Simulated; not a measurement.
# SiNH (singlet): RPA-PBE over a scan of the distance Si1–N2, 6-31G

How well do these functionals follow the top wave-function level for SiNH (singlet) over a scan of the distance Si1–N2?

Computed with an electronic-structure code, Gaussian basis. Level: 6-31G, all electrons in the functionals, frozen cores in the correlation of double hybrids and RPA.

The runs, in order: RPA-PBE, at 1.220 Å; 1.418 Å; 1.557 Å; 1.717 Å; 1.909 Å; 2.198 Å; 2.432 Å; 2.838 Å; 3.392 Å; 4.223 Å; 5.309 Å.

29 further runs of the same task are left out: 5 for a known fault of the program, 19 that didn't finish, 5 set aside as unsound or not needed.

## 1. What is computed

The geometry derives from a PBE0/def2-TZVP stationary point (not a proven minimum). One bond is set to the value named and the two fragments are kept rigid.

3 atoms, charge 0, spin multiplicity 1.

Atoms are counted from 1 here; the program's logs count them from 0.

Bond lengths: Si1–N2 1.557 Å, Si1–H3 1.487 Å. Angles: N2–Si1–H3 180.0°.

No dispersion term is added.

The geometry shown and the zero of energy belong to the point 1.557 Å. The yardstick, FCI, and other wave-function levels (R restricted, U unrestricted, valence and pair active spaces) come from earlier runs.

## 2. RPA-PBE, 1.220 Å

Input file in.yaml:

```yaml
crystal:
  periodic: [false, false, false]
  atoms:
    - {symbol: Si, position_ang: [0.000000, 0.000000, -0.089051]}
    - {symbol: N, position_ang: [0.000000, 0.000000, -1.309051]}
    - {symbol: H, position_ang: [0.000000, 0.000000, 1.398101]}
basis:
  gaussian: {orbitals: 6-31G}
hamiltonian: {xc: {name: PBE}}
correlation: {method: rpa, electrons: outside_noble_gas}
```

Command:

```
$ dft run in.yaml --threads 1 --pin off --events-out ev --progress --plain --max-ram 2393MiB
```

Output:

```text
Functional definition: PBE
  name "PBE"
  cite "Perdew, Burke & Ernzerhof, Phys. Rev. Lett. 77, 3865 (1996) doi:10.1103/PhysRevLett.77.3865"
  parent pbe
  parameter kappa = 0.804
  parameter beta = 0.06672455060314922
  exchange = pbe_x(kappa = kappa, mu = beta*pi^2/3)
  correlation = pbe_c(beta = beta)
309 factors; integrals over basis functions are off by at most 1.1e-4 eV
mean field evaluation 1: about -9341.9172 eV, gradient 9.8e1 eV
mean field evaluation 2: about -9341.9034 eV, gradient 9.8e1 eV
mean field evaluation 4: about -9352.9015 eV, gradient 6.3e1 eV
mean field evaluation 8: about -9365.3733 eV, gradient 3.9e0 eV
mean field evaluation 16: about -9365.4012 eV, gradient 3.6e-5 eV
mean field evaluation 32: about -9324.7003 eV, gradient 2.9e1 eV
mean field -9365.40124681 eV, -344.1721477234 hartree, gradient 3.5e-6 eV, S^2 0.000000; 2 other end points of the search recorded, 0 dependent functions left out
6 core orbitals not correlated: weight in the atoms' cores, before any rotation towards them, 0.999 or more for the frozen orbitals, at most 0.001 for the correlated occupied ones
reference -9345.70865439 eV, -343.4484582998 hartree; 5, 5 occupied and 13, 13 virtual orbitals, 309 factors
Total energy: -9353.24771203 eV, -343.7255135580 hartree
```

Wall time 0.78 s (1 thread of Arm Neoverse V1, shared host).

## 3. RPA-PBE, 1.418 Å

Input file in.yaml:

```yaml
crystal:
  periodic: [false, false, false]
  atoms:
    - {symbol: Si, position_ang: [0.000000, 0.000000, -0.023051]}
    - {symbol: N, position_ang: [0.000000, 0.000000, -1.441051]}
    - {symbol: H, position_ang: [0.000000, 0.000000, 1.464101]}
basis:
  gaussian: {orbitals: 6-31G}
magnetization: {spin_polarized: true, initial_magnetization: 0}
hamiltonian: {xc: {name: PBE}}
correlation: {method: rpa, electrons: outside_noble_gas}
```

The command is unchanged.

Output:

```text
Functional definition: PBE
  name "PBE"
  cite "Perdew, Burke & Ernzerhof, Phys. Rev. Lett. 77, 3865 (1996) doi:10.1103/PhysRevLett.77.3865"
  parent pbe
  parameter kappa = 0.804
  parameter beta = 0.06672455060314922
  exchange = pbe_x(kappa = kappa, mu = beta*pi^2/3)
  correlation = pbe_c(beta = beta)
307 factors; integrals over basis functions are off by at most 1.3e-4 eV
mean field evaluation 1: about -9351.2905 eV, gradient 6.4e1 eV
mean field evaluation 2: about -9351.2790 eV, gradient 6.4e1 eV
mean field evaluation 4: about -9357.9278 eV, gradient 4.6e1 eV
mean field evaluation 8: about -9371.5764 eV, gradient 5.6e0 eV
mean field evaluation 16: about -9371.7246 eV, gradient 3.1e-5 eV
mean field evaluation 32: about -9328.9327 eV, gradient 2.3e1 eV
mean field -9371.72458322 eV, -344.4045260502 hartree, gradient 1.6e-6 eV, S^2 0.000000; 0 other end points of the search recorded, 0 dependent functions left out
6 core orbitals not correlated: weight in the atoms' cores, before any rotation towards them, 1.000 or more for the frozen orbitals, at most 0.000 for the correlated occupied ones
reference -9351.60869420 eV, -343.6652807640 hartree; 5, 5 occupied and 13, 13 virtual orbitals, 307 factors
Total energy: -9359.79747569 eV, -343.9662129331 hartree
```

Wall time 0.72 s (1 thread of Arm Neoverse V1, shared host).

From the report: ⟨S²⟩ of the determinant 0.000 (pure singlet: 0.00).

## 4. RPA-PBE, 1.557 Å

Input file in.yaml:

```yaml
crystal:
  periodic: [false, false, false]
  atoms:
    - {symbol: Si, position_ang: [0.000000, 0.000000, 0.023261]}
    - {symbol: N, position_ang: [0.000000, 0.000000, -1.533674]}
    - {symbol: H, position_ang: [0.000000, 0.000000, 1.510413]}
basis:
  gaussian: {orbitals: 6-31G}
magnetization: {spin_polarized: true, initial_magnetization: 0}
hamiltonian: {xc: {name: PBE}}
correlation: {method: rpa, electrons: outside_noble_gas}
```

Same command.

Output:

```text
Functional definition: PBE
  name "PBE"
  cite "Perdew, Burke & Ernzerhof, Phys. Rev. Lett. 77, 3865 (1996) doi:10.1103/PhysRevLett.77.3865"
  parent pbe
  parameter kappa = 0.804
  parameter beta = 0.06672455060314922
  exchange = pbe_x(kappa = kappa, mu = beta*pi^2/3)
  correlation = pbe_c(beta = beta)
305 factors; integrals over basis functions are off by at most 1.5e-4 eV
mean field evaluation 1: about -9353.3642 eV, gradient 6.1e1 eV
mean field evaluation 2: about -9353.3557 eV, gradient 6.2e1 eV
mean field evaluation 4: about -9359.3107 eV, gradient 4.6e1 eV
mean field evaluation 8: about -9372.7613 eV, gradient 7.2e0 eV
mean field evaluation 16: about -9373.0083 eV, gradient 2.6e-4 eV
mean field evaluation 32: about -9332.2985 eV, gradient 2.5e1 eV
mean field -9373.00831484 eV, -344.4517023171 hartree, gradient 2.8e-6 eV, S^2 0.000000; 0 other end points of the search recorded, 0 dependent functions left out
6 core orbitals not correlated: weight in the atoms' cores, before any rotation towards them, 1.000 or more for the frozen orbitals, at most 0.000 for the correlated occupied ones
reference -9352.50676963 eV, -343.6982844272 hartree; 5, 5 occupied and 13, 13 virtual orbitals, 305 factors
Total energy: -9361.23594932 eV, -344.0190758640 hartree
```

It took 0.75 s on 1 thread of Arm Neoverse V1, shared host.

From the report: ⟨S²⟩ of the determinant 0.000 (pure singlet: 0.00).

## 5. RPA-PBE, 1.717 Å

Input file in.yaml:

```yaml
crystal:
  periodic: [false, false, false]
  atoms:
    - {symbol: Si, position_ang: [0.000000, 0.000000, 0.076616]}
    - {symbol: N, position_ang: [0.000000, 0.000000, -1.640384]}
    - {symbol: H, position_ang: [0.000000, 0.000000, 1.563768]}
basis:
  gaussian: {orbitals: 6-31G}
magnetization: {spin_polarized: true, initial_magnetization: 0}
hamiltonian: {xc: {name: PBE}}
correlation: {method: rpa, electrons: outside_noble_gas}
```

The command is unchanged.

Output:

```text
Functional definition: PBE
  name "PBE"
  cite "Perdew, Burke & Ernzerhof, Phys. Rev. Lett. 77, 3865 (1996) doi:10.1103/PhysRevLett.77.3865"
  parent pbe
  parameter kappa = 0.804
  parameter beta = 0.06672455060314922
  exchange = pbe_x(kappa = kappa, mu = beta*pi^2/3)
  correlation = pbe_c(beta = beta)
304 factors; integrals over basis functions are off by at most 1.7e-4 eV
mean field evaluation 1: about -9353.2208 eV, gradient 6.0e1 eV
mean field evaluation 2: about -9353.2167 eV, gradient 6.0e1 eV
mean field evaluation 4: about -9360.8001 eV, gradient 4.3e1 eV
mean field evaluation 8: about -9372.9601 eV, gradient 3.5e0 eV
mean field evaluation 16: about -9373.0212 eV, gradient 3.2e-5 eV
mean field evaluation 32: about -9336.7418 eV, gradient 3.0e1 eV
mean field -9373.02123051 eV, -344.4521769593 hartree, gradient 1.7e-6 eV, S^2 0.000000; 2 other end points of the search recorded, 0 dependent functions left out
6 core orbitals not correlated: weight in the atoms' cores, before any rotation towards them, 1.000 or more for the frozen orbitals, at most 0.000 for the correlated occupied ones
reference -9352.04649843 eV, -343.6813697724 hartree; 5, 5 occupied and 13, 13 virtual orbitals, 304 factors
Total energy: -9361.44088921 eV, -344.0266072660 hartree
```

Run time: 0.9 s. Hardware: 1 thread of Arm Neoverse V1, shared host.

From the report: ⟨S²⟩ of the determinant 0.000 (pure singlet: 0.00).

From 1.557 Å: -19.8 kJ/mol.

## 6. RPA-PBE, 1.909 Å

Input file in.yaml:

```yaml
crystal:
  periodic: [false, false, false]
  atoms:
    - {symbol: Si, position_ang: [0.000000, 0.000000, 0.140616]}
    - {symbol: N, position_ang: [0.000000, 0.000000, -1.768384]}
    - {symbol: H, position_ang: [0.000000, 0.000000, 1.627768]}
basis:
  gaussian: {orbitals: 6-31G}
magnetization: {spin_polarized: true, initial_magnetization: 0}
hamiltonian: {xc: {name: PBE}}
correlation: {method: rpa, electrons: outside_noble_gas}
```

The command is unchanged.

Output:

```text
Functional definition: PBE
  name "PBE"
  cite "Perdew, Burke & Ernzerhof, Phys. Rev. Lett. 77, 3865 (1996) doi:10.1103/PhysRevLett.77.3865"
  parent pbe
  parameter kappa = 0.804
  parameter beta = 0.06672455060314922
  exchange = pbe_x(kappa = kappa, mu = beta*pi^2/3)
  correlation = pbe_c(beta = beta)
304 factors; integrals over basis functions are off by at most 1.8e-4 eV
mean field evaluation 1: about -9351.1015 eV, gradient 6.1e1 eV
mean field evaluation 2: about -9351.0962 eV, gradient 6.1e1 eV
mean field evaluation 4: about -9361.7032 eV, gradient 3.9e1 eV
mean field evaluation 8: about -9371.7467 eV, gradient 8.6e0 eV
mean field evaluation 16: about -9372.1184 eV, gradient 2.5e-4 eV
mean field evaluation 32: about -9372.1139 eV, gradient 1.1e-1 eV
mean field evaluation 64: about -9338.6106 eV, gradient 2.9e1 eV
mean field -9372.11843932 eV, -344.4189999948 hartree, gradient 3.4e-6 eV, S^2 0.000000; 6 other end points of the search recorded, 0 dependent functions left out
6 core orbitals not correlated: weight in the atoms' cores, before any rotation towards them, 1.000 or more for the frozen orbitals, at most 0.000 for the correlated occupied ones
reference -9350.59025922 eV, -343.6278539685 hartree; 5, 5 occupied and 13, 13 virtual orbitals, 304 factors
Total energy: -9360.79069675 eV, -344.0027131337 hartree
```

Run time: 1.6 s. Hardware: 1 thread of Arm Neoverse V1, shared host.

From the report: ⟨S²⟩ of the determinant 0.000 (pure singlet: 0.00).

From 1.557 Å: +43.0 kJ/mol.

## 7. RPA-PBE, 2.198 Å

Input file in.yaml:

```yaml
crystal:
  periodic: [false, false, false]
  atoms:
    - {symbol: Si, position_ang: [0.000000, 0.000000, 0.236949]}
    - {symbol: N, position_ang: [0.000000, 0.000000, -1.961051]}
    - {symbol: H, position_ang: [0.000000, 0.000000, 1.724101]}
basis:
  gaussian: {orbitals: 6-31G}
magnetization: {spin_polarized: true, initial_magnetization: 0}
hamiltonian: {xc: {name: PBE}}
correlation: {method: rpa, electrons: outside_noble_gas}
```

Same command.

Output:

```text
Functional definition: PBE
  name "PBE"
  cite "Perdew, Burke & Ernzerhof, Phys. Rev. Lett. 77, 3865 (1996) doi:10.1103/PhysRevLett.77.3865"
  parent pbe
  parameter kappa = 0.804
  parameter beta = 0.06672455060314922
  exchange = pbe_x(kappa = kappa, mu = beta*pi^2/3)
  correlation = pbe_c(beta = beta)
304 factors; integrals over basis functions are off by at most 1.9e-4 eV
mean field evaluation 1: about -9346.5908 eV, gradient 6.2e1 eV
mean field evaluation 2: about -9346.5857 eV, gradient 6.2e1 eV
mean field evaluation 4: about -9337.1502 eV, gradient 6.7e1 eV
mean field evaluation 8: about -9370.2163 eV, gradient 1.6e0 eV
mean field evaluation 16: about -9370.3497 eV, gradient 7.4e-1 eV
mean field evaluation 32: about -9370.5377 eV, gradient 2.6e-1 eV
mean field evaluation 64: about -9370.5152 eV, gradient 9.3e-1 eV
mean field evaluation 96: about -9367.7792 eV, gradient 1.5e0 eV
mean field evaluation 128: about -9370.4787 eV, gradient 1.9e0 eV
mean field evaluation 160: about -9351.4884 eV, gradient 2.1e1 eV
mean field -9370.53880062 eV, -344.3609493436 hartree, gradient 1.8e-6 eV, S^2 1.030820; 14 other end points of the search recorded, 0 dependent functions left out
6 core orbitals not correlated: weight in the atoms' cores, before any rotation towards them, 1.000 or more for the frozen orbitals, at most 0.000 for the correlated occupied ones
reference -9351.09145469 eV, -343.6462725623 hartree; 5, 5 occupied and 13, 13 virtual orbitals, 304 factors
Total energy: -9359.17335533 eV, -343.9432769330 hartree
```

Wall time 4.4 s (1 thread of Arm Neoverse V1, shared host).

From the report: ⟨S²⟩ of the determinant 1.031 (pure singlet: 0.00). The determinant is far from a pure spin state, so its energy mixes those of several spin states (harmless only where they are near-degenerate, as at dissociation).

From 1.557 Å: +199.0 kJ/mol.

## 8. RPA-PBE, 2.432 Å

Input file in.yaml:

```yaml
crystal:
  periodic: [false, false, false]
  atoms:
    - {symbol: Si, position_ang: [0.000000, 0.000000, 0.314949]}
    - {symbol: N, position_ang: [0.000000, 0.000000, -2.117051]}
    - {symbol: H, position_ang: [0.000000, 0.000000, 1.802101]}
basis:
  gaussian: {orbitals: 6-31G}
magnetization: {spin_polarized: true, initial_magnetization: 0}
hamiltonian: {xc: {name: PBE}}
correlation: {method: rpa, electrons: outside_noble_gas}
```

Launched as before.

Output:

```text
Functional definition: PBE
  name "PBE"
  cite "Perdew, Burke & Ernzerhof, Phys. Rev. Lett. 77, 3865 (1996) doi:10.1103/PhysRevLett.77.3865"
  parent pbe
  parameter kappa = 0.804
  parameter beta = 0.06672455060314922
  exchange = pbe_x(kappa = kappa, mu = beta*pi^2/3)
  correlation = pbe_c(beta = beta)
304 factors; integrals over basis functions are off by at most 2.0e-4 eV
mean field evaluation 1: about -9343.5299 eV, gradient 6.2e1 eV
mean field evaluation 2: about -9343.5256 eV, gradient 6.2e1 eV
mean field evaluation 4: about -9295.0609 eV, gradient 9.2e1 eV
mean field evaluation 8: about -9368.6454 eV, gradient 3.4e0 eV
mean field evaluation 16: about -9369.0325 eV, gradient 9.9e-1 eV
mean field evaluation 32: about -9369.5425 eV, gradient 2.7e-6 eV
mean field evaluation 64: about -9368.6078 eV, gradient 1.7e-1 eV
mean field evaluation 96: about -9367.2124 eV, gradient 6.0e-2 eV
mean field evaluation 128: about -9369.0932 eV, gradient 2.9e0 eV
mean field evaluation 160: about -9368.6008 eV, gradient 4.7e0 eV
mean field evaluation 192: about -9322.3927 eV, gradient 4.9e1 eV
mean field evaluation 224: about -9354.2037 eV, gradient 1.8e1 eV
mean field -9369.54247238 eV, -344.3243349560 hartree, gradient 2.7e-6 eV, S^2 1.548397; 18 other end points of the search recorded, 0 dependent functions left out
6 core orbitals not correlated: weight in the atoms' cores, before any rotation towards them, 1.000 or more for the frozen orbitals, at most 0.000 for the correlated occupied ones
reference -9351.10098421 eV, -343.6466227660 hartree; 5, 5 occupied and 13, 13 virtual orbitals, 304 factors
Total energy: -9358.29778310 eV, -343.9111002467 hartree
```

Run time: 6 s. Hardware: 1 thread of Arm Neoverse V1, shared host.

From the report: ⟨S²⟩ of the determinant 1.548 (pure singlet: 0.00). The determinant is far from a pure spin state, so its energy mixes those of several spin states (harmless only where they are near-degenerate, as at dissociation).

From 1.557 Å: +283.5 kJ/mol.

[end of part 1 of 2]
